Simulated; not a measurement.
In plane-wave PAW r²SCAN, SnTe in the rock salt structure (Fm-3m) relaxes to a = 6.376 Å. Sn has 6 nearest neighbours from 3.19 Å (octahedral); Te has 6 nearest neighbours from 3.19 Å (octahedral). Its formation energy from the elements is -0.26 eV/atom, with no fitted shifts.

The Kohn–Sham gap is 0.14 eV (direct). The valence maximum lies at L and the conduction minimum at L (4 equivalent valleys).

Measured, for comparison: gap (eV) 0.30 [bulk gap, ARPES or transport; 0 K or low temperature; 4 K; as given in Yoichi Ando, Journal of the Physical Society of Japan (2013), arXiv:1304.5693] against 0.14 (no spin–orbit coupling); a (Å) 6.316 [room temperature; as given in Ayanesh Maiti, Ankita Singh, Kartik K. Iyer et al., Applied Physics Letters (2022), arXiv:2109.01420] against 6.376; ΔH_f (eV/atom) -0.31 [room temperature; 298 K; as given in Amanda Wang, Ryan Kingsbury, Matthew McDermott et al., Scientific Reports (2021), doi:10.1038/s41598-021-94550-5] against -0.26. The calculation is for a static lattice.

Symmetry was held in the r²SCAN relaxation. The references are the lowest solids computed at this level, not always the standard phases. Scalar-relativistic: spin–orbit coupling is off unless named, which matters more the heavier the elements.

Potentials: the earlier of the program's two PAW sets. The files were generated under PBE; for other functionals the program regenerates the frozen cores, and for LDA and PBEsol the local potential too.
